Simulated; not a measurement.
**CHSi2+ (triplet): one geometry, many settings**

Aim: run CHSi2+ (triplet) at one geometry under a spread of methods and options, and see what each costs and gives.

Program: an electronic-structure code, Gaussian basis. Level of theory: the settings change from run to run. These are calculated values, not measurements.

21 further runs of the same task are left out: 7 that didn't finish, 14 set aside as unsound or not needed.

### Step 1. The system

The geometry is a PBE0/def2-TZVP stationary point (not a proven minimum) of the parent state, kept for this charge and spin.

4 atoms, charge 1, spin multiplicity 3.

Atoms are counted from 1 here; the program's logs count them from 0.

Bond lengths: C1–Si2 1.773 Å, C1–Si3 1.773 Å, C1–H4 1.085 Å, Si2–Si3 2.427 Å. Angles: Si2–C1–Si3 86.4°, Si2–C1–H4 136.8°, Si3–C1–H4 136.8°, C1–Si2–Si3 46.8°, C1–Si3–Si2 46.8°.

### Step 2. CCSDT(Q)/B on UHF/STO-3G

in.yaml

```yaml
crystal:
  periodic: [false, false, false]
  atoms:
    - {symbol: C, position_ang: [0.000000, -1.033304, 0.000000]}
    - {symbol: Si, position_ang: [0.000000, 0.258963, 1.213707]}
    - {symbol: Si, position_ang: [0.000000, 0.258963, -1.213707]}
    - {symbol: H, position_ang: [0.000000, -2.118684, 0.000000]}
basis:
  gaussian: {orbitals: STO-3G}
total_charge: 1
magnetization: {spin_polarized: true, initial_magnetization: 2}
correlation: {method: ccsdt_q_b, electrons: outside_noble_gas}
```

Run with:

```console
$ dft run in.yaml --threads 1 --pin off --events-out ev --progress --plain --max-ram 2393MiB
```

Output (excerpt; [...] marks lines left out):

```text
Functional definition: HF
  name "HF"
  cite "Fock, Z. Phys. 61, 126 (1930) doi:10.1007/BF01340294"
  parent pbe
[...]
432 factors; integrals over basis functions are off by at most 2.6e-8 eV
[...]
mean field -16568.19808238 eV, -608.8700491996 hartree, gradient 1.9e-6 eV, S^2 2.134850; 19 other end points of the search recorded, 0 dependent functions left out
determinant -16568.19808238 eV, -608.8700491996 hartree, with singles and doubles -16571.74751269 eV, -609.0004883574 hartree
determinant -16568.17593941 eV, -608.8692354603 hartree, with singles and doubles -16571.65032364 eV, -608.9969167256 hartree
determinant -16567.73830661 eV, -608.8531527516 hartree, with singles and doubles -16572.48650954 eV, -609.0276459906 hartree
determinant -16567.71089735 eV, -608.8521454800 hartree, with singles and doubles -16572.51994305 eV, -609.0288746495 hartree
determinant -16567.69196099 eV, -608.8514495816 hartree, with singles and doubles -16572.54087312 eV, -609.0296438156 hartree
determinant -16565.99420739 eV, -608.7890582874 hartree, with singles and doubles -16570.01186898 eV, -608.9367046275 hartree
determinant -16565.72198063 eV, -608.7790541384 hartree, with singles and doubles -16569.74631080 eV, -608.9269455446 hartree
determinant -16565.29791488 eV, -608.7634700097 hartree, with singles and doubles -16568.83210728 eV, -608.8933491848 hartree
determinant -16565.14145495 eV, -608.7577202134 hartree, with singles and doubles -16570.54793434 eV, -608.9564046662 hartree
determinant -16568.19808238 eV, -608.8700491996 hartree, with singles and doubles -16571.64696517 eV, -608.9967933043 hartree
determinant -16567.73830661 eV, -608.8531527516 hartree, with singles and doubles -16572.52059737 eV, -609.0288986955 hartree
determinant -16567.71089735 eV, -608.8521454800 hartree, with singles and doubles -16572.53338095 eV, -609.0293684834 hartree
determinant -16567.69196099 eV, -608.8514495816 hartree, with singles and doubles -16572.54027256 eV, -609.0296217454 hartree
11 core orbitals not correlated: weight in the atoms' cores, before any rotation towards them, 1.000 or more for the frozen orbitals, at most 0.000 for the correlated occupied ones
reference -16567.69196099 eV, -608.8514495816 hartree; 7, 5 occupied and 6, 8 virtual orbitals, 432 factors
second order -4.06607722 eV of doubles, -0.00000000 eV of singles
cycle   1  -4.34572022 eV  change   -2.8e-1 eV  update   1.3e-1
[...]
cycle  19  -5.14643039 eV  change   -6.9e-7 eV  update   5.4e-7
perturbative correction -0.03736840 eV, -0.0013732635 hartree
Total energy: -16572.87575978 eV, -609.0419506734 hartree
```

Wall time 16 s (1 thread of Intel Xeon at 2.50GHz, shared host).

From the report: ⟨S²⟩ of the determinant 2.052 (pure triplet: 2.00); correlation -5.1838 eV; T1 0.039; largest double amplitude 0.16.

### Step 3. BCCD(T)/STO-3G

in.yaml: that of step 2 with these lines changed.

```diff
@@ -8,5 +8,7 @@
 basis:
-  gaussian: {orbitals: STO-3G}
+  gaussian: {orbitals: STO-3G, fitting: {mean_field: def2-universal-jkfit}}
 total_charge: 1
-magnetization: {spin_polarized: true, initial_magnetization: 2}
-correlation: {method: ccsdt_q_b, electrons: outside_noble_gas}
+magnetization: {spin_polarized: false, initial_magnetization: 2}
+hamiltonian: {xc: {name: r2SCAN}, pseudopotentials: {relativity: none}}
+correlation: {method: bccd_t, electrons: outside_noble_gas}
+scf: {lower_state_search: full}
```

The command is unchanged.

Output (excerpt; [...] marks lines left out):

```text
Functional definition: r2SCAN
  name "r2SCAN"
  cite "Furness, Kaplan, Ning, Perdew & Sun, J. Phys. Chem. Lett. 11, 8208 (2020) doi:10.1021/acs.jpclett.0c02405"
  cite "Furness, Kaplan, Ning, Perdew & Sun, J. Phys. Chem. Lett. 11, 9248 (2020) doi:10.1021/acs.jpclett.0c03077"
  parent r2scan
[...]
349 factors; integrals over basis functions are off by at most 7.5e-3 eV
[...]
mean field -16601.02364097 eV, -610.0763662275 hartree, gradient 1.5e-6 eV, S^2 2.000000; 9 other end points of the search recorded, 0 dependent functions left out
[...]
11 core orbitals not correlated: weight in the atoms' cores, before any rotation towards them, 0.999 or more for the frozen orbitals, at most 0.000 for the correlated occupied ones
reference -16567.28455251 eV, -608.8364775958 hartree; 7, 5 occupied and 6, 8 virtual orbitals, 349 factors
second order -4.66600680 eV of doubles, -0.16333002 eV of singles
cycle   1  -4.76686725 eV  change    6.4e-2 eV  update   1.0e-1
[...]
cycle  12  -5.14654472 eV  change    1.7e-7 eV  update   1.0e-5
perturbative correction -0.28187482 eV, -0.0103587085 hartree
Total energy: -16572.71297205 eV, -609.0359683344 hartree
```

Run time: 18 s. Hardware: 1 thread of Intel Xeon at 2.50GHz, shared host.

From the report: correlation -5.4284 eV; largest double amplitude 0.14.

### Step 4. MP2 on UHF/def2-SVP

in.yaml

```yaml
crystal:
  periodic: [false, false, false]
  atoms:
    - {symbol: C, position_ang: [0.000000, -1.033304, 0.000000]}
    - {symbol: Si, position_ang: [0.000000, 0.258963, 1.213707]}
    - {symbol: Si, position_ang: [0.000000, 0.258963, -1.213707]}
    - {symbol: H, position_ang: [0.000000, -2.118684, 0.000000]}
basis:
  gaussian: {orbitals: def2-SVP}
total_charge: 1
magnetization: {spin_polarized: true, initial_magnetization: 2}
correlation: {method: mp2, electrons: outside_noble_gas}
```

Launched as before.

Output (excerpt; [...] marks lines left out):

```text
Functional definition: HF
  name "HF"
  cite "Fock, Z. Phys. 61, 126 (1930) doi:10.1007/BF01340294"
  parent pbe
[...]
531 factors; integrals over basis functions are off by at most 8.3e-4 eV
[...]
mean field -16753.92306480 eV, -615.6953164144 hartree, gradient 2.9e-6 eV, S^2 2.167416; 11 other end points of the search recorded, 0 dependent functions left out
11 core orbitals not correlated: weight in the atoms' cores, before any rotation towards them, 1.000 or more for the frozen orbitals, at most 0.000 for the correlated occupied ones
reference -16753.92306480 eV, -615.6953164144 hartree; 7, 5 occupied and 37, 39 virtual orbitals, 531 factors
second order -6.59633862 eV of doubles, -0.00000000 eV of singles
Total energy: -16760.51940342 eV, -615.9377273875 hartree
```

Wall time 11 s (1 thread of Intel Xeon at 2.50GHz, shared host).

From the report: ⟨S²⟩ of the determinant 2.167 (pure triplet: 2.00).

### Step 5. CCSD(T) on ROHF/6-31G

in.yaml: that of step 4 with these lines changed.

```diff
@@ -8,5 +8,6 @@
 basis:
-  gaussian: {orbitals: def2-SVP}
+  gaussian: {orbitals: 6-31G}
 total_charge: 1
-magnetization: {spin_polarized: true, initial_magnetization: 2}
-correlation: {method: mp2, electrons: outside_noble_gas}
+magnetization: {spin_polarized: false, initial_magnetization: 2}
+correlation: {method: ccsd_t, electrons: outside_noble_gas}
+accuracy: high
```

Same command.

Output (excerpt; [...] marks lines left out):

```text
Functional definition: HF
  name "HF"
  cite "Fock, Z. Phys. 61, 126 (1930) doi:10.1007/BF01340294"
  parent pbe
[...]
849 factors; integrals over basis functions are off by at most 5.1e-9 eV
[...]
mean field -16756.81755406 eV, -615.8016869327 hartree, gradient 2.2e-8 eV, S^2 2.000000; 20 other end points of the search recorded, 0 dependent functions left out
[...]
determinant -16756.81755406 eV, -615.8016869327 hartree, with singles and doubles -16762.44905537 eV, -616.0086407887 hartree
determinant -16756.81633832 eV, -615.8016422553 hartree, with singles and doubles -16762.45571903 eV, -616.0088856740 hartree
determinant -16756.49317684 eV, -615.7897662898 hartree, with singles and doubles -16761.15554334 eV, -615.9611050985 hartree
determinant -16754.70072421 eV, -615.7238948707 hartree, with singles and doubles -16759.87255551 eV, -615.9139561654 hartree
[...]
determinant -16753.59783907 eV, -615.6833645894 hartree, with singles and doubles -16758.27651969 eV, -615.8553029309 hartree
determinant -16756.81755406 eV, -615.8016869327 hartree, with singles and doubles -16762.45176351 eV, -616.0087403111 hartree
determinant -16756.81633832 eV, -615.8016422553 hartree, with singles and doubles -16762.45501230 eV, -616.0088597018 hartree
[...]
11 core orbitals not correlated: weight in the atoms' cores, before any rotation towards them, 1.000 or more for the frozen orbitals, at most 0.000 for the correlated occupied ones
reference -16756.81633832 eV, -615.8016422553 hartree; 7, 5 occupied and 19, 21 virtual orbitals, 849 factors
second order -5.05603033 eV of doubles, -0.10823194 eV of singles
cycle   1  -5.63867415 eV  change   -1.7e-7 eV  update   1.1e-6
[...]
cycle  13  -5.63867258 eV  change  -7.6e-10 eV  update  9.6e-10
perturbative correction -0.31328675 eV, -0.0115130758 hartree
Total energy: -16762.76829765 eV, -616.0203727262 hartree
```

Run time: 28 s. Hardware: 1 thread of Intel Xeon at 2.50GHz, shared host.

From the report: correlation -5.9520 eV; T1 0.028; largest double amplitude 0.12.

### Step 6. BCCD on UHF/def2-SVP

in.yaml: that of step 5 with these lines changed.

```diff
@@ -8,6 +8,7 @@
 basis:
-  gaussian: {orbitals: 6-31G}
+  gaussian: {orbitals: def2-SVP}
 total_charge: 1
-magnetization: {spin_polarized: false, initial_magnetization: 2}
-correlation: {method: ccsd_t, electrons: outside_noble_gas}
+magnetization: {spin_polarized: true, initial_magnetization: 2}
+correlation: {method: bccd, electrons: outside_noble_gas, diis_vectors: 4}
 accuracy: high
+scf: {lower_state_search: light}
```

Launched as before.

Output (excerpt; [...] marks lines left out):

```text
Functional definition: HF
  name "HF"
  cite "Fock, Z. Phys. 61, 126 (1930) doi:10.1007/BF01340294"
  parent pbe
[...]
1083 factors; integrals over basis functions are off by at most 3.3e-9 eV
[...]
mean field -16753.92311244 eV, -615.6953181654 hartree, gradient 2.8e-8 eV, S^2 2.167417; 17 other end points of the search recorded, 0 dependent functions left out
determinant -16753.92311244 eV, -615.6953181654 hartree, with singles and doubles -16761.80943472 eV, -615.9851351633 hartree
determinant -16753.87153011 eV, -615.6934225497 hartree, with singles and doubles -16761.92782509 eV, -615.9894859293 hartree
determinant -16753.65858042 eV, -615.6855967927 hartree, with singles and doubles -16760.96150415 eV, -615.9539742896 hartree
determinant -16751.87497816 eV, -615.6200506186 hartree, with singles and doubles -16759.44622828 eV, -615.8982889288 hartree
[...]
determinant -16751.00474421 eV, -615.5880701108 hartree, with singles and doubles -16758.42087892 eV, -615.8606080345 hartree
determinant -16750.68063076 eV, -615.5761591613 hartree, with singles and doubles -16758.02732755 eV, -615.8461452885 hartree
determinant -16753.92311244 eV, -615.6953181654 hartree, with singles and doubles -16761.89532132 eV, -615.9882914379 hartree
determinant -16753.87153011 eV, -615.6934225497 hartree, with singles and doubles -16761.92777620 eV, -615.9894841326 hartree
[...]
11 core orbitals not correlated: weight in the atoms' cores, before any rotation towards them, 1.000 or more for the frozen orbitals, at most 0.000 for the correlated occupied ones
reference -16753.87153011 eV, -615.6934225497 hartree; 7, 5 occupied and 37, 39 virtual orbitals, 1083 factors
second order -7.26597557 eV of doubles, -0.00000000 eV of singles
cycle   1  -8.01788328 eV  change    3.8e-2 eV  update   1.0e-2
[...]
cycle  27  -8.02297250 eV  change  -2.7e-10 eV  update   1.4e-9
Total energy: -16761.89450262 eV, -615.9882613510 hartree
```

It took 65 s on 1 thread of Intel Xeon at 2.50GHz, shared host; peak memory 0.26 GiB.

From the report: ⟨S²⟩ of the determinant 2.032 (pure triplet: 2.00); correlation -8.0230 eV; largest double amplitude 0.10.

### Step 7. All runs side by side

| level | correlated | functions | energy (eV) | time |
| --- | --- | --- | --- | --- |
| CCSDT(Q)/B on UHF/STO-3G | outside noble gas | 24 | -16572.8758 | 16 s |
| BCCD(T)/STO-3G (on r2SCAN orbitals) | outside noble gas | 24 | -16572.7130 | 18 s |
| MP2 on UHF/def2-SVP | outside noble gas | 55 | -16760.5194 | 11 s |
| CCSD(T) on ROHF/6-31G | outside noble gas | 37 | -16762.7683 | 28 s |
| BCCD on UHF/def2-SVP | outside noble gas | 55 | -16761.8945 | 65 s |

### Step 8. Summary of results

```
quantity                       value
    runs                           5
quickest   MP2 on UHF/def2-SVP, 11 s
 slowest  BCCD on UHF/def2-SVP, 65 s
```

**Reading.** Total energies in different bases, with other cores or another treatment of relativity can't be set against each other. BCCD on UHF/def2-SVP took 6 times as long as MP2 on UHF/def2-SVP; the jobs differ in more than the method.
